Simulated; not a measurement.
# Data sheet: CsCl (DFT)

CsCl (CsCl type, Pm-3m), a = 4.1402 Å, b = 4.1402 Å, c = 4.1402 Å, α = 90.00°, β = 90.00°, γ = 90.00°.

Space group Pm-3m (No. 221), CsCl type; conventional cell a = 4.140 Å, b = 4.140 Å, c = 4.140 Å, α = 90.00°, β = 90.00°, γ = 90.00°.

Method: r²SCAN (plane waves, PAW). The cell and atoms are relaxed at this level. Other levels are named where they apply.

### Cell and energy

```json
{
  "volume_per_atom": "35.48 Å³",
  "density": "3.94 g/cm³",
  "Formation energy from the elements (no fitted shifts)": "-212 kJ/mol of atoms"
}
```

### Electronic structure

```json
{
 "band_gap": "5.91 eV (direct)",
 "valence_band_maximum": "at Γ",
 "conduction_band_minimum": "at Γ",
 "Electron effective mass, band 1 of 2 at the edge": "1.3 along [100], 0.78 along [110], 0.56 along [111] (mₑ)",
 "Electron effective mass, band 2 of 2 at the edge": "0.36 along [100], 0.44 along [110], 0.56 along [111] (mₑ)",
 "Electron effective mass with spin–orbit coupling, band 1 of 2 at the edge": "1.3 along [100], 0.78 along [110], 0.57 along [111] (mₑ)",
 "Electron effective mass with spin–orbit coupling, band 2 of 2 at the edge": "0.36 along [100], 0.44 along [110], 0.55 along [111] (mₑ)",
 "Hole effective mass, band 1 of 3 at the edge": "4.2 along [100], 4.2 along [110], 3.2 along [111] (mₑ)",
 "Hole effective mass, band 2 of 3 at the edge": "4.2 along [100], 2.8 along [110], 3.2 along [111] (mₑ)",
 "Hole effective mass, band 3 of 3 at the edge": "0.64 along [100], 0.69 along [110], 0.70 along [111] (mₑ)",
 "Hole effective mass with spin–orbit coupling, band 1 of 2 at the edge": "3.8 along [100], 3.3 along [110], 3.2 along [111] (mₑ)",
 "Hole effective mass with spin–orbit coupling, band 2 of 2 at the edge": "0.85 along [100], 0.87 along [110], 0.88 along [111] (mₑ)",
 "HSE06 gap on the r²SCAN cell": "6.53 eV",
 "Gap with spin–orbit coupling": "5.85 eV"
}
```

### Mechanics

```json
{
 "Bulk modulus (Birch–Murnaghan fit)": "18.3 GPa",
 "Pressure derivative B′": "5.2"
}
```

### Charges

```json
{
  "bader_charges": "Cs +0.85, Cl -0.85 e"
}
```

Measured values beside these (the calculation is for a static lattice, so differences also hold thermal and zero-point effects unless the basis says static lattice):

```tsv
quantity	measured	r²SCAN	basis and source
B₀ (GPa)	18.2	18.3	room temperature; as given in arXiv:1605.08080
ΔH_f (eV/atom)	-2.29	-2.19	room temperature; 298 K; as given in McBride, Gordon, Reno, NASA TM-4513 (1993)
```

The r²SCAN relaxation kept the symmetry of its start. The references are the lowest solids computed at this level, not always the standard phases (solids in place of the gases). Spin–orbit coupling is left out wherever it is not named.

Potentials: the earlier of the program's two PAW sets. The files were generated under PBE; for other functionals the program regenerates the frozen cores, and for LDA and PBEsol the local potential too.
